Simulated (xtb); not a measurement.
xtb input (GFN1-xTB):

```bash
xtb mol.xyz --gfn 1 --sp --chrg 1 --uhf 1
```
mol.xyz:
```
3

Si     0.00013137     0.09379286    -0.00506959
H     -1.28673356    -0.65435788     0.04272540
H      1.28489441    -0.65874222     0.02824883
```

Output:

```
-----------------------------------------------------------
     |                   =====================                   |
     |                           x T B                           |
     |                   =====================                   |
     |                         S. Grimme                         |
     |          Mulliken Center for Theoretical Chemistry        |
     |                    University of Bonn                     |
      -----------------------------------------------------------

   xtb is free software: you can redistribute it and/or modify it under
   the terms of the GNU Lesser General Public License as published by
   the Free Software Foundation, either version 3 of the License, or
   (at your option) any later version.

   xtb is distributed in the hope that it will be useful,
   but WITHOUT ANY WARRANTY; without even the implied warranty of
   MERCHANTABILITY or FITNESS FOR A PARTICULAR PURPOSE.  See the
   GNU Lesser General Public License for more details.

   Cite this work as:
   * C. Bannwarth, E. Caldeweyher, S. Ehlert, A. Hansen, P. Pracht,
     J. Seibert, S. Spicher, S. Grimme, WIREs Comput. Mol. Sci., 2020, 11,
     e01493. DOI: 10.1002/wcms.1493

   for GFN2-xTB:
   * C. Bannwarth, S. Ehlert and S. Grimme., J. Chem. Theory Comput., 2019,
     15, 1652-1671. DOI: 10.1021/acs.jctc.8b01176
   for GFN1-xTB:
   * S. Grimme, C. Bannwarth, P. Shushkov, J. Chem. Theory Comput., 2017,
     13, 1989-2009. DOI: 10.1021/acs.jctc.7b00118
   for GFN0-xTB:
   * P. Pracht, E. Caldeweyher, S. Ehlert, S. Grimme, ChemRxiv, 2019, preprint.
     DOI: 10.26434/chemrxiv.8326202.v1
   for GFN-FF:
   * S. Spicher and S. Grimme, Angew. Chem. Int. Ed., 2020, 59, 15665-15673.
     DOI: 10.1002/anie.202004239

   for ALPB and GBSA implicit solvation:
   * S. Ehlert, M. Stahn, S. Spicher, S. Grimme, J. Chem. Theory Comput.,
     2021, 17, 4250-4261. DOI: 10.1021/acs.jctc.1c00471

   for ddCOSMO and CPCM-X implicit solvation:
   * M. Stahn, S. Ehlert, S. Grimme, J. Phys. Chem. A,
     2023, XX, XXXX-XXXX. DOI: 10.1021/acs.jpca.3c04382

   for DFT-D4:
   * E. Caldeweyher, C. Bannwarth and S. Grimme, J. Chem. Phys., 2017,
     147, 034112. DOI: 10.1063/1.4993215
   * E. Caldeweyher, S. Ehlert, A. Hansen, H. Neugebauer, S. Spicher,
     C. Bannwarth and S. Grimme, J. Chem. Phys., 2019, 150, 154122.
     DOI: 10.1063/1.5090222
   * E. Caldeweyher, J.-M. Mewes, S. Ehlert and S. Grimme, Phys. Chem. Chem. Phys.
     2020, 22, 8499-8512. DOI: 10.1039/D0CP00502A

   for sTDA-xTB:
   * S. Grimme and C. Bannwarth, J. Chem. Phys., 2016, 145, 054103.
     DOI: 10.1063/1.4959605

   in the mass-spec context:
   * V. Asgeirsson, C. Bauer and S. Grimme, Chem. Sci., 2017, 8, 4879.
     DOI: 10.1039/c7sc00601b
   * J. Koopman and S. Grimme, ACS Omega 2019, 4, 12, 15120-15133.
     DOI: 10.1021/acsomega.9b02011

   for metadynamics refer to:
   * S. Grimme, J. Chem. Theory Comput., 2019, 155, 2847-2862
     DOI: 10.1021/acs.jctc.9b00143

   for SPH calculations refer to:
   * S. Spicher and S. Grimme, J. Chem. Theory Comput., 2021, 17, 1701-1714
     DOI: 10.1021/acs.jctc.0c01306

   for ONIOM refer to:
   * C. Plett, A. Katbashev, S. Ehlert, S. Grimme, M. Bursch,
     Phys. Chem. Chem. Phys., 2023, 25, 17860-17868. DOI: 10.1039/D3CP02178E

   for DIPRO refer to:
   * J. Kohn, N. Gildemeister, S. Grimme, D. Fazzi, A. Hansen,
     J. Chem. Phys., 2023, just accepted.

   for PTB refer to:
   * S. Grimme, M. Mueller, A. Hansen, J. Chem. Phys., 2023, 158, 124111.
     DOI: 10.1063/5.0137838

   with help from (in alphabetical order)
   P. Atkinson, C. Bannwarth, F. Bohle, G. Brandenburg, E. Caldeweyher
   M. Checinski, S. Dohm, S. Ehlert, S. Ehrlich, I. Gerasimov, C. Hölzer
   A. Katbashev, J. Kohn, J. Koopman, C. Lavigne, S. Lehtola, F. März, M. Müller,
   F. Musil, H. Neugebauer, J. Pisarek, C. Plett, P. Pracht, F. Pultar,
   J. Seibert, P. Shushkov, S. Spicher, M. Stahn, M. Steiner, T. Strunk,
   J. Stückrath, T. Rose, and J. Unsleber

   ID    Z sym.   atoms
    1   14 Si     1
    2    1 H      2, 3

           -------------------------------------------------
          |                Calculation Setup                |
           -------------------------------------------------

           -------------------------------------------------
          |                 G F N 1 - x T B                 |
           -------------------------------------------------

        Reference                      10.1021/acs.jctc.7b00118
      * Hamiltonian:
        H0-scaling (s, p, d)           1.850000    2.250000    2.000000
        zeta-weighting                 0.000000
      * Dispersion:
        s8                             2.400000
        a1                             0.630000
        a2                             5.000000
        s9                             0.000000
      * Repulsion:
        kExp                           1.500000
        rExp                           1.000000
      * Coulomb:
        alpha                          2.000000
        third order                    atomic
        anisotropic                    false
      * Halogen bond correction:
        rad-scale                      1.300000
        damping                        0.440000

          ...................................................
          :                      SETUP                      :
          :.................................................:
          :  # basis functions                  14          :
          :  # atomic orbitals                  13          :
          :  # shells                            7          :
          :  # electrons                         5          :
          :  # halogen bonds                     0          :
          :  max. iterations                   250          :
          :  Hamiltonian                  GFN1-xTB          :
          :  restarted?                      false          :
          :  GBSA solvation                  false          :
          :  PC potential                    false          :
          :  electronic temp.          300.0000000     K    :
          :  accuracy                    1.0000000          :
          :  -> integral cutoff          0.2500000E+02      :
          :  -> integral neglect         0.1000000E-07      :
          :  -> SCF convergence          0.1000000E-05 Eh   :
          :  -> wf. convergence          0.2000000E-04 e    :
          :  Broyden damping             0.4000000          :
          :  net charge                          1          :
          :  unpaired electrons                  1          :
          ...................................................

 iter      E             dE          RMSdq      gap      omega  full diag
   1     -2.3079141 -0.230791E+01  0.584E+00    2.97       0.0  T
   2     -2.3360231 -0.281089E-01  0.215E+00    2.35       1.0  T
   3     -2.3372415 -0.121843E-02  0.300E-01    2.13       1.0  T
   4     -2.3373306 -0.890956E-04  0.609E-02    2.13       1.0  T
   5     -2.3373273  0.332009E-05  0.683E-02    2.11       1.0  T
   6     -2.3373335 -0.618370E-05  0.580E-03    2.12       9.9  T
   7     -2.3373335 -0.612478E-07  0.754E-06    2.12    7654.5  T
   8     -2.3373335  0.399680E-14  0.913E-06    2.12    6322.8  T

   *** convergence criteria satisfied after 8 iterations ***

         #    Occupation            Energy/Eh            Energy/eV
      -------------------------------------------------------------
         1        2.0000           -0.9123728             -24.8269
         2        2.0000           -0.7307875             -19.8857
         3        1.0000           -0.6322659             -17.2048 (HOMO)
         4                         -0.5542165             -15.0810 (LUMO)
         5                         -0.4974856             -13.5373
         6                         -0.4854639             -13.2101
         7                         -0.4429690             -12.0538
         8                         -0.4429690             -12.0538
       ...                                ...                  ...
        13                          0.8523871              23.1946
      -------------------------------------------------------------
                  HL-Gap            0.0780494 Eh            2.1238 eV
             Fermi-level           -0.6373840 Eh          -17.3441 eV

 SCC (total)                   0 d,  0 h,  0 min,  0.004 sec
 SCC setup                      ...        0 min,  0.000 sec (  3.451%)
 Dispersion                     ...        0 min,  0.000 sec (  1.699%)
 classical contributions        ...        0 min,  0.000 sec (  0.781%)
 integral evaluation            ...        0 min,  0.001 sec ( 21.682%)
 iterations                     ...        0 min,  0.002 sec ( 43.722%)
 molecular gradient             ...        0 min,  0.001 sec ( 22.056%)
 printout                       ...        0 min,  0.000 sec (  6.027%)

         :::::::::::::::::::::::::::::::::::::::::::::::::::::
         ::                     SUMMARY                     ::
         :::::::::::::::::::::::::::::::::::::::::::::::::::::
         :: total energy              -2.323230398662 Eh    ::
         :: gradient norm              0.013584980021 Eh/a0 ::
         :: HOMO-LUMO gap              2.123832757636 eV    ::
         ::.................................................::
         :: SCC energy                -2.337333519343 Eh    ::
         :: -> electrostatic           0.121907338519 Eh    ::
         :: repulsion energy           0.014428644687 Eh    ::
         :: dispersion energy         -0.000325524005 Eh    ::
         :: halogen bond corr.         0.000000000000 Eh    ::
         :: add. restraining           0.000000000000 Eh    ::
         :: total charge               1.000000000000 e     ::
         :::::::::::::::::::::::::::::::::::::::::::::::::::::

           -------------------------------------------------
          |                Property Printout                |
           -------------------------------------------------

    * Orbital Energies and Occupations

         #    Occupation            Energy/Eh            Energy/eV
      -------------------------------------------------------------
         1        2.0000           -0.9123728             -24.8269
         2        2.0000           -0.7307875             -19.8857
         3        1.0000           -0.6322659             -17.2048 (HOMO)
         4                         -0.5542165             -15.0810 (LUMO)
         5                         -0.4974856             -13.5373
         6                         -0.4854639             -13.2101
         7                         -0.4429690             -12.0538
         8                         -0.4429690             -12.0538
         9                         -0.4429690             -12.0538
        10                         -0.3031300              -8.2486
        11                         -0.2762810              -7.5180
        12                          0.5163384              14.0503
        13                          0.8523871              23.1946
      -------------------------------------------------------------
                  HL-Gap            0.0780494 Eh            2.1238 eV
             Fermi-level           -0.6373840 Eh          -17.3441 eV

  Mulliken/CM5 charges         n(s)   n(p)   n(d)
     1Si    0.78953  0.63217   1.718  1.205  0.288
     2H     0.10523  0.18392   0.895  0.000  0.000
     3H     0.10523  0.18392   0.895  0.000  0.000

Wiberg/Mayer (AO) data.
largest (>0.10) Wiberg bond orders for each atom

 ---------------------------------------------------------------------------
     #   Z sym  total        # sym  WBO       # sym  WBO       # sym  WBO
 ---------------------------------------------------------------------------
     1  14 Si   1.775 --     3 H    0.887     2 H    0.887
Note: The following floating-point exceptions are signalling: IEEE_DENORMAL
normal termination of xtb
     2   1 H    0.974 --     1 Si   0.887
     3   1 H    0.974 --     1 Si   0.887
 ---------------------------------------------------------------------------

Topologies differ in total number of bonds
Writing topology from bond orders to xtbtopo.mol

 dipole moment from electron density (au)
     X       Y       Z
   0.0002   0.1280  -0.0069  total (Debye):    0.326

           -------------------------------------------------
          | TOTAL ENERGY               -2.323230398662 Eh   |
          | GRADIENT NORM               0.013584980021 Eh/α |
          | HOMO-LUMO GAP               2.123832757636 eV   |
           -------------------------------------------------

------------------------------------------------------------------------
------------------------------------------------------------------------
 total:
 SCF:
```
